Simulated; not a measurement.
# CH₄ (singlet): from Hartree-Fock to the top rungs at scale of all distances = 1.311, 6-31G

How much of the correlation energy of CH₄ (singlet) does each wave-function method recover here?

Program: an electronic-structure code, Gaussian basis. Level of theory: 6-31G, core rule «outside noble gas», up to 1 orbitals frozen. These are calculated values, not measurements.

To be run: UHF; CCSD(T) on RHF; BCCD(T) on RHF; CISD; CCSDT(Q) on RHF; CISDTQ; CCSDTQ on RHF; CASSCF and MRCISD+Q, 2 electrons in 2 orbitals; CASSCF and NEVPT2, 2 electrons in 2 orbitals; CASSCF and MRCISD+Q, 8 electrons in 8 orbitals; CASSCF and NEVPT2, 8 electrons in 8 orbitals; Full CI.

16 further runs of the same task are left out: 2 for a known fault of the program, 12 that didn't finish, 2 set aside as unsound or not needed. Runs told in other sessions of the task aren't counted.

### 1 What is computed

The geometry derives from a PBE0/def2-TZVP stationary point (not a proven minimum). All distances are scaled together.

5 atoms, charge 0, spin multiplicity 1.

Atoms are counted from 1 here; the program's logs count them from 0.

No contacts short enough for the rule that draws bonds.

In the tables R marks a restricted determinant and U an unrestricted one; 'valence' is the active space of 8 electrons in 8 orbitals; 'pair' is the active space of 2 electrons in 2 orbitals; energies count from the table's Hartree-Fock row.

### 2 UHF

Input file in.yaml:

```yaml
crystal:
  periodic: [false, false, false]
  atoms:
    - {symbol: C, position_ang: [0.000000, 0.000000, 0.000000]}
    - {symbol: H, position_ang: [0.823356, 0.825944, 0.824910]}
    - {symbol: H, position_ang: [-0.828003, -0.821645, 0.824553]}
    - {symbol: H, position_ang: [-0.821465, 0.823525, -0.829204]}
    - {symbol: H, position_ang: [0.826111, -0.827823, -0.820259]}
basis:
  gaussian: {orbitals: 6-31G}
magnetization: {spin_polarized: true, initial_magnetization: 0}
hamiltonian: {xc: hf}
output: {orbitals: {seedname: orbitals}}
```

Launch:

```sh
$ dft run in.yaml --threads 1 --pin off --events-out ev --progress --plain --max-ram 2393MiB
```

Output:

```text
Functional definition: HF
  name "HF"
  cite "Fock, Z. Phys. 61, 126 (1930) doi:10.1007/BF01340294"
  parent pbe
  exchange = exact_x
  correlation = 0
255 factors; integrals over basis functions are off by at most 2.8e-4 eV
mean field evaluation 1: about -1088.0280 eV, gradient 5.5e0 eV
mean field evaluation 2: about -1088.0257 eV, gradient 5.5e0 eV
mean field evaluation 4: about -1088.2665 eV, gradient 8.8e-1 eV
mean field evaluation 8: about -1088.2711 eV, gradient 8.0e-6 eV
mean field -1088.27111039 eV, -39.9932256502 hartree, gradient 7.6e-6 eV, S^2 0.000000; 0 other end points of the search recorded, 0 dependent functions left out
reference -1088.27111039 eV, -39.9932256502 hartree; 5, 5 occupied and 12, 12 virtual orbitals, 255 factors
Total energy: -1088.27111039 eV, -39.9932256502 hartree
```

Run time: 0.06 s. Hardware: 1 thread of Arm Neoverse V2, shared host.

From the report: ⟨S²⟩ of the determinant 0.000 (pure singlet: 0.00).

The unrestricted search falls back on the restricted solution.

### 3 CCSD(T) on RHF

Changes to in.yaml since step 2:

```diff
@@ -10,4 +10,3 @@
   gaussian: {orbitals: 6-31G}
-magnetization: {spin_polarized: true, initial_magnetization: 0}
-hamiltonian: {xc: hf}
-output: {orbitals: {seedname: orbitals}}
+magnetization: {spin_polarized: false}
+correlation: {method: ccsd_t, electrons: outside_noble_gas}
```

Launched as before.

Output, cut to the lines that bear on the results:

```text
Functional definition: HF
  name "HF"
  cite "Fock, Z. Phys. 61, 126 (1930) doi:10.1007/BF01340294"
  parent pbe
[...]
255 factors; integrals over basis functions are off by at most 2.8e-4 eV
[...]
mean field -1088.27111039 eV, -39.9932256502 hartree, gradient 3.2e-6 eV, S^2 0.000000; 0 other end points of the search recorded, 0 dependent functions left out
1 core orbitals not correlated: weight in the atoms' cores, before any rotation towards them, 1.000 or more for the frozen orbitals, at most 0.000 for the correlated occupied ones
reference -1088.27111039 eV, -39.9932256502 hartree; 4, 4 occupied and 12, 12 virtual orbitals, 255 factors
second order -3.40190089 eV of doubles, -0.00000000 eV of singles
cycle   1  -3.82835642 eV  change   -4.3e-1 eV  update   7.5e-2
[...]
cycle   8  -4.23235738 eV  change    2.7e-7 eV  update   6.7e-6
perturbative correction -0.11478851 eV, -0.0042184000 hartree
Total energy: -1092.61825628 eV, -40.1529803150 hartree
```

Run time: 0.12 s. Hardware: 1 thread of Arm Neoverse V2, shared host.

From the report: correlation -4.3471 eV; T1 0.012; largest double amplitude 0.09.

### 4 BCCD(T) on RHF

Changes to in.yaml since step 3:

```diff
@@ -11,2 +11,2 @@
 magnetization: {spin_polarized: false}
-correlation: {method: ccsd_t, electrons: outside_noble_gas}
+correlation: {method: bccd_t, electrons: outside_noble_gas}
```

Launched as before.

Output, cut to the lines that bear on the results:

```text
Functional definition: HF
  name "HF"
  cite "Fock, Z. Phys. 61, 126 (1930) doi:10.1007/BF01340294"
  parent pbe
[...]
255 factors; integrals over basis functions are off by at most 2.8e-4 eV
[...]
mean field -1088.27111039 eV, -39.9932256502 hartree, gradient 3.2e-6 eV, S^2 0.000000; 0 other end points of the search recorded, 0 dependent functions left out
1 core orbitals not correlated: weight in the atoms' cores, before any rotation towards them, 1.000 or more for the frozen orbitals, at most 0.000 for the correlated occupied ones
reference -1088.27111039 eV, -39.9932256502 hartree; 4, 4 occupied and 12, 12 virtual orbitals, 255 factors
second order -3.40190089 eV of doubles, -0.00000000 eV of singles
cycle   1  -3.82796929 eV  change   -4.3e-1 eV  update   7.5e-2
[...]
cycle   9  -4.22075543 eV  change    4.4e-6 eV  update   2.5e-6
perturbative correction -0.12775826 eV, -0.0046950295 hartree
Total energy: -1092.61962408 eV, -40.1530305809 hartree
```

It took 0.15 s on 1 thread of Arm Neoverse V2, shared host.

From the report: correlation -4.3485 eV; largest double amplitude 0.09.

### 5 CISD

Changes to in.yaml since step 4:

```diff
@@ -10,3 +10,2 @@
   gaussian: {orbitals: 6-31G}
-magnetization: {spin_polarized: false}
-correlation: {method: bccd_t, electrons: outside_noble_gas}
+correlation: {active_space: {ras: {orbitals: [4, 0, 12], electrons: 8, max_holes: 2, max_particles: 2}, fixed_orbitals: true}}
```

Launched as before.

Output:

```text
Functional definition: HF
  name "HF"
  cite "Fock, Z. Phys. 61, 126 (1930) doi:10.1007/BF01340294"
  parent pbe
  exchange = exact_x
  correlation = 0
255 factors; integrals over basis functions are off by at most 2.8e-4 eV
mean field evaluation 1: about -1088.0280 eV, gradient 7.7e0 eV
mean field evaluation 2: about -1088.0257 eV, gradient 7.7e0 eV
mean field evaluation 4: about -1088.2665 eV, gradient 1.2e0 eV
mean field evaluation 8: about -1088.2711 eV, gradient 9.2e-7 eV
mean field -1088.27111039 eV, -39.9932256502 hartree, gradient 3.2e-6 eV, S^2 0.000000; 0 other end points of the search recorded, 0 dependent functions left out
reference -1088.27111039 eV, -39.9932256502 hartree; 5, 5 occupied and 12, 12 virtual orbitals, 255 factors
state -1092.20921152 eV, -40.1379481973 hartree
Total energy: -1092.20921152 eV, -40.1379481973 hartree
```

Run time: 0.18 s. Hardware: 1 thread of Arm Neoverse V2, shared host.

From the report: 889 determinants.

### 6 CCSDT(Q) on RHF

Changes to in.yaml since step 5:

```diff
@@ -10,2 +10,3 @@
   gaussian: {orbitals: 6-31G}
-correlation: {active_space: {ras: {orbitals: [4, 0, 12], electrons: 8, max_holes: 2, max_particles: 2}, fixed_orbitals: true}}
+magnetization: {spin_polarized: false}
+correlation: {method: ccsdt_q, electrons: outside_noble_gas}
```

Launched as before.

Output, cut to the lines that bear on the results:

```text
Functional definition: HF
  name "HF"
  cite "Fock, Z. Phys. 61, 126 (1930) doi:10.1007/BF01340294"
  parent pbe
[...]
400 factors; integrals over basis functions are off by at most 2.2e-8 eV
[...]
mean field -1088.27122738 eV, -39.9932299494 hartree, gradient 3.1e-6 eV, S^2 0.000000; 0 other end points of the search recorded, 0 dependent functions left out
1 core orbitals not correlated: weight in the atoms' cores, before any rotation towards them, 1.000 or more for the frozen orbitals, at most 0.000 for the correlated occupied ones
reference -1088.27122738 eV, -39.9932299494 hartree; 4, 4 occupied and 12, 12 virtual orbitals, 400 factors
second order -3.40195298 eV of doubles, -0.00000000 eV of singles
cycle   1  -3.82836843 eV  change   -4.3e-1 eV  update   8.0e-2
[...]
cycle  12  -4.36171772 eV  change   -7.6e-7 eV  update   2.1e-7
perturbative correction -0.00080782 eV, -0.0000296868 hartree
Total energy: -1092.63375292 eV, -40.1535498059 hartree
```

Run time: 0.36 s. Hardware: 1 thread of Arm Neoverse V2, shared host.

From the report: correlation -4.3625 eV; T1 0.011; largest double amplitude 0.09.

### 7 CISDTQ

Changes to in.yaml since step 6:

```diff
@@ -10,3 +10,2 @@
   gaussian: {orbitals: 6-31G}
-magnetization: {spin_polarized: false}
-correlation: {method: ccsdt_q, electrons: outside_noble_gas}
+correlation: {active_space: {ras: {orbitals: [4, 0, 12], electrons: 8, max_holes: 4, max_particles: 4}, fixed_orbitals: true}}
```

Same command.

Output:

```text
Functional definition: HF
  name "HF"
  cite "Fock, Z. Phys. 61, 126 (1930) doi:10.1007/BF01340294"
  parent pbe
  exchange = exact_x
  correlation = 0
255 factors; integrals over basis functions are off by at most 2.8e-4 eV
mean field evaluation 1: about -1088.0280 eV, gradient 7.7e0 eV
mean field evaluation 2: about -1088.0257 eV, gradient 7.7e0 eV
mean field evaluation 4: about -1088.2665 eV, gradient 1.2e0 eV
mean field evaluation 8: about -1088.2711 eV, gradient 9.2e-7 eV
mean field -1088.27111039 eV, -39.9932256502 hartree, gradient 3.2e-6 eV, S^2 0.000000; 0 other end points of the search recorded, 0 dependent functions left out
reference -1088.27111039 eV, -39.9932256502 hartree; 5, 5 occupied and 12, 12 virtual orbitals, 255 factors
state -1092.60961455 eV, -40.1526627375 hartree
Total energy: -1092.60961455 eV, -40.1526627375 hartree
```

Wall time 0.81 s (1 thread of Arm Neoverse V2, shared host).

From the report: 71,423 determinants.

### 8 CCSDTQ on RHF

Changes to in.yaml since step 7:

```diff
@@ -10,2 +10,3 @@
   gaussian: {orbitals: 6-31G}
-correlation: {active_space: {ras: {orbitals: [4, 0, 12], electrons: 8, max_holes: 4, max_particles: 4}, fixed_orbitals: true}}
+magnetization: {spin_polarized: false}
+correlation: {method: ccsdtq, electrons: outside_noble_gas}
```

The command is unchanged.

Output, cut to the lines that bear on the results:

```text
Functional definition: HF
  name "HF"
  cite "Fock, Z. Phys. 61, 126 (1930) doi:10.1007/BF01340294"
  parent pbe
[...]
400 factors; integrals over basis functions are off by at most 2.2e-8 eV
[...]
mean field -1088.27122738 eV, -39.9932299494 hartree, gradient 3.1e-6 eV, S^2 0.000000; 0 other end points of the search recorded, 0 dependent functions left out
1 core orbitals not correlated: weight in the atoms' cores, before any rotation towards them, 1.000 or more for the frozen orbitals, at most 0.000 for the correlated occupied ones
reference -1088.27122738 eV, -39.9932299494 hartree; 4, 4 occupied and 12, 12 virtual orbitals, 400 factors
second order -3.40195298 eV of doubles, -0.00000000 eV of singles
cycle   1  -3.82836787 eV  change   -4.3e-1 eV  update   8.1e-2
[...]
cycle  12  -4.36231201 eV  change    2.5e-7 eV  update   3.5e-7
Total energy: -1092.63353939 eV, -40.1535419590 hartree
```

It took 1.9 s on 1 thread of Arm Neoverse V2, shared host.

From the report: correlation -4.3623 eV; T1 0.011; largest double amplitude 0.09.

### 9 CASSCF and MRCISD+Q, 2 electrons in 2 orbitals

Changes to in.yaml since step 8:

```diff
@@ -10,3 +10,2 @@
   gaussian: {orbitals: 6-31G}
-magnetization: {spin_polarized: false}
-correlation: {method: ccsdtq, electrons: outside_noble_gas}
+correlation: {method: fic_mrcisd_q, electrons: outside_noble_gas, active_space: {window: {electrons: 2, orbitals: 2}}}
```

The command is unchanged.

Output, cut to the lines that bear on the results:

```text
Functional definition: HF
  name "HF"
  cite "Fock, Z. Phys. 61, 126 (1930) doi:10.1007/BF01340294"
  parent pbe
[...]
255 factors; integrals over basis functions are off by at most 2.8e-4 eV
[...]
mean field -1088.27111039 eV, -39.9932256502 hartree, gradient 3.2e-6 eV, S^2 0.000000; 0 other end points of the search recorded, 0 dependent functions left out
reference -1088.27111039 eV, -39.9932256502 hartree; 5, 5 occupied and 12, 12 virtual orbitals, 255 factors
state -1089.00415625 eV, -40.0201645888 hartree
contracted CI cycle   1: correlation 0.00000000 eV, 0.0000000000 hartree, residual 1.29e1 eV
contracted CI cycle   2: correlation -3.04823655 eV, -0.1120206271 hartree, residual 3.29e0 eV
contracted CI cycle   3: correlation -3.30283517 eV, -0.1213769536 hartree, residual 1.12e0 eV
contracted CI cycle   4: correlation -3.33035184 eV, -0.1223881727 hartree, residual 2.71e-1 eV
contracted CI cycle   5: correlation -3.33213248 eV, -0.1224536099 hartree, residual 9.22e-2 eV
contracted CI cycle   6: correlation -3.33234843 eV, -0.1224615462 hartree, residual 2.99e-2 eV
contracted CI cycle   7: correlation -3.33236886 eV, -0.1224622969 hartree, residual 9.39e-3 eV
contracted CI cycle   8: correlation -3.33237090 eV, -0.1224623719 hartree, residual 3.11e-3 eV
contracted CI cycle   9: correlation -3.33237111 eV, -0.1224623795 hartree, residual 1.09e-3 eV
state -1089.00415625 eV, -40.0201645888 hartree; corrected -1092.62116805 eV, -40.1530873205 hartree
Total energy: -1092.62116805 eV, -40.1530873205 hartree
```

It took 0.21 s on 1 thread of Arm Neoverse V2, shared host.

From the report: 4 determinants; active occupations 1.95, 0.05.

(Part 1 of 2 ends here.)
